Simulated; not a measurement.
# Si2 (singlet): one geometry, many settings

Aim: run Si2 (singlet) at one geometry under a spread of methods and options, and see what each costs and gives.

Method: the settings change from run to run; program: unnamed code, Gaussian basis.

11 further runs of the same task are left out: 2 that didn't finish, 9 set aside as unsound or not needed.

## 1. What is computed

The geometry is a PBE0/def2-TZVP stationary point (not a proven minimum).

2 atoms, charge 0, spin multiplicity 1.

Atoms are counted from 1 here; the program's logs count them from 0.

Bond lengths: Si1–Si2 2.286 Å.

As a file:

```xyz
2
Si2
Si    0.0000    0.0000    0.0000
Si    0.0000    0.0000    2.2861
```

## 2. CCSD on RHF/6-31G

Input file in.yaml:

```yaml
crystal:
  periodic: [false, false, false]
  atoms:
    - {symbol: Si, position_ang: [0.000000, 0.000000, 0.000000]}
    - {symbol: Si, position_ang: [0.000000, 0.000000, 2.286080]}
basis:
  gaussian: {orbitals: 6-31G}
magnetization: {spin_polarized: false}
correlation: {method: ccsd, electrons: outside_noble_gas}
scf: {lower_state_search: full}
```

Started as:

```sh
$ dft run in.yaml --threads 1 --pin off --events-out ev --progress --plain --max-ram 2393MiB
```

Standard output, cut to the lines that bear on the results:

```text
Functional definition: HF
  name "HF"
  cite "Fock, Z. Phys. 61, 126 (1930) doi:10.1007/BF01340294"
  parent pbe
[...]
280 factors; integrals over basis functions are off by at most 1.3e-4 eV
[...]
mean field -15718.57404101 eV, -577.6469415750 hartree, gradient 4.3e-6 eV, S^2 0.000000; 9 other end points of the search recorded, 0 dependent functions left out; unrestricted orbitals would lower it
determinant -15718.57404101 eV, -577.6469415750 hartree, with singles and doubles -15721.40833791 eV, -577.7511000650 hartree
determinant -15717.33046586 eV, -577.6012410310 hartree, with singles and doubles -15721.39785283 eV, -577.7507147453 hartree
determinant -15718.57404101 eV, -577.6469415750 hartree, with singles and doubles -15721.41255723 eV, -577.7512551219 hartree
determinant -15717.33046586 eV, -577.6012410310 hartree, with singles and doubles -15721.40107957 eV, -577.7508333257 hartree
10 core orbitals not correlated: weight in the atoms' cores, before any rotation towards them, 1.000 or more for the frozen orbitals, at most 0.000 for the correlated occupied ones
reference -15718.57404101 eV, -577.6469415750 hartree; 4, 4 occupied and 12, 12 virtual orbitals, 280 factors
second order -2.18330900 eV of doubles, -0.00000000 eV of singles
cycle   1  -2.83851540 eV  change    8.2e-7 eV  update   1.8e-6
Total energy: -15721.41255641 eV, -577.7512550920 hartree
```

It took 0.45 s on 1 thread of AMD EPYC 7R43, shared host.

From the report: correlation -2.8385 eV; T1 0.014; largest double amplitude 0.20.

## 3. BCCD/cc-pVTZ

Input file in.yaml:

```yaml
crystal:
  periodic: [false, false, false]
  atoms:
    - {symbol: Si, position_ang: [0.000000, 0.000000, 0.000000]}
    - {symbol: Si, position_ang: [0.000000, 0.000000, 2.286080]}
basis:
  gaussian: {orbitals: cc-pVTZ}
magnetization: {spin_polarized: false}
hamiltonian: {xc: {name: r2SCAN}}
correlation: {method: bccd, electrons: outside_noble_gas}
accuracy: high
output: {forces: true}
```

Same command.

Standard output, cut to the lines that bear on the results:

```text
Functional definition: r2SCAN
  name "r2SCAN"
  cite "Furness, Kaplan, Ning, Perdew & Sun, J. Phys. Chem. Lett. 11, 8208 (2020) doi:10.1021/acs.jpclett.0c02405"
  cite "Furness, Kaplan, Ning, Perdew & Sun, J. Phys. Chem. Lett. 11, 9248 (2020) doi:10.1021/acs.jpclett.0c03077"
  parent r2scan
[...]
949 factors; integrals over basis functions are off by at most 3.2e-9 eV
[...]
mean field -15749.37143789 eV, -578.7787250352 hartree, gradient 9.0e-9 eV, S^2 0.000000; 11 other end points of the search recorded, 0 dependent functions left out; unrestricted orbitals would lower it
[...]
unrestricted determinant -15721.84137790 eV, -577.7670139910 hartree, S^2 1.0224
10 core orbitals not correlated: weight in the atoms' cores, before any rotation towards them, 1.000 or more for the frozen orbitals, at most 0.000 for the correlated occupied ones
reference -15720.64511366 eV, -577.7230520911 hartree; 4, 4 occupied and 54, 54 virtual orbitals, 949 factors
second order -4.98062000 eV of doubles, -0.14603415 eV of singles
cycle   1  -5.53905491 eV  change   -4.2e-1 eV  update   8.6e-2
[...]
cycle  33  -5.88951612 eV  change   4.6e-10 eV  update  4.8e-10
[...]
Total energy: -15726.53462978 eV, -577.9394878163 hartree
Atom 0 at     0.000000     0.000000     0.000000 Å, force     0.000000     0.000000    -0.034049 eV/Å
Atom 1 at     0.000000     0.000000     2.286080 Å, force     0.000000    -0.000000     0.034049 eV/Å
Dipole moment:    -0.000000    -0.000000     0.000000 e Å
```

Run time: 29 s. Hardware: 1 thread of AMD EPYC 7R43, shared host; peak memory 0.33 GiB.

From the report: correlation -5.8895 eV; largest double amplitude 0.16.

## 4. CCSD(T)/cc-pVTZ

Input file in.yaml:

```yaml
crystal:
  periodic: [false, false, false]
  atoms:
    - {symbol: Si, position_ang: [0.000000, 0.000000, 0.000000]}
    - {symbol: Si, position_ang: [0.000000, 0.000000, 2.286080]}
basis:
  gaussian: {orbitals: cc-pVTZ}
magnetization: {spin_polarized: true, initial_magnetization: 0}
hamiltonian: {xc: {name: PBE}}
correlation: {method: ccsd_t, electrons: outside_noble_gas}
output: {forces: true}
```

Same command.

Standard output, cut to the lines that bear on the results:

```text
Functional definition: PBE
  name "PBE"
  cite "Perdew, Burke & Ernzerhof, Phys. Rev. Lett. 77, 3865 (1996) doi:10.1103/PhysRevLett.77.3865"
  parent pbe
[...]
419 factors; integrals over basis functions are off by at most 1.0e-3 eV
[...]
mean field -15743.83548770 eV, -578.5752826181 hartree, gradient 7.6e-7 eV, S^2 1.009000; 22 other end points of the search recorded, 0 dependent functions left out
10 core orbitals not correlated: weight in the atoms' cores, before any rotation towards them, 1.000 or more for the frozen orbitals, at most 0.000 for the correlated occupied ones
reference -15721.32767357 eV, -577.7481357051 hartree; 4, 4 occupied and 54, 54 virtual orbitals, 419 factors
second order -4.61909340 eV of doubles, -0.23132697 eV of singles
cycle   1  -5.23981934 eV  change   -3.9e-1 eV  update   7.5e-2
[...]
cycle  21  -5.50554546 eV  change    4.6e-9 eV  update   1.7e-8
perturbative correction -0.35886694 eV, -0.0131881167 hartree
WARN: the results are in doubt because among natural orbitals full CI differs from the method by +0.431 eV
[...]
the multipliers restart with 30 DIIS vectors
Total energy: -15727.19208597 eV, -577.9636488859 hartree
Atom 0 at     0.000000     0.000000     0.000000 Å, force    -0.000000     0.000000     0.091611 eV/Å
Atom 1 at     0.000000     0.000000     2.286080 Å, force     0.000000    -0.000000    -0.091611 eV/Å
Dipole moment:    -0.000000     0.000000     0.000000 e Å
In doubt: among natural orbitals full CI differs from the method by +0.431 eV
```

Wall time 46 s (1 thread of AMD EPYC 7R43, shared host); peak memory 0.35 GiB.

From the report: ⟨S²⟩ of the determinant 1.009 (pure singlet: 0.00); correlation -5.8644 eV; T1 0.019; largest double amplitude 0.11. The determinant is far from a pure spin state, so its energy mixes those of several spin states (harmless only where they are near-degenerate, as at dissociation). The orbitals are Kohn-Sham ones, so correlation energy and T1 don't compare with those on Hartree-Fock orbitals. The program marks this result as in doubt; its last lines say why.

## 5. All runs side by side

 † marks a result that the program doubts.

| level | correlated | functions | energy (eV) | time |
| --- | --- | --- | --- | --- |
| CCSD on RHF/6-31G | outside noble gas | 26 | -15721.4126 | 0.45 s |
| BCCD/cc-pVTZ (on r2SCAN orbitals) | outside noble gas | 68 | -15726.5346 | 29 s |
| CCSD(T)/cc-pVTZ (on PBE orbitals) † | outside noble gas | 68 | -15727.1921 | 46 s |

## 6. Results

```
quantity                                      value
    runs                                          3
quickest                  CCSD on RHF/6-31G, 0.45 s
 slowest  CCSD(T)/cc-pVTZ (on PBE orbitals) †, 46 s
```

Total energies in different bases, with other cores or another treatment of relativity can't be set against each other. CCSD(T)/cc-pVTZ (on PBE orbitals) † took 102 times as long as CCSD on RHF/6-31G; the jobs differ in more than the method.
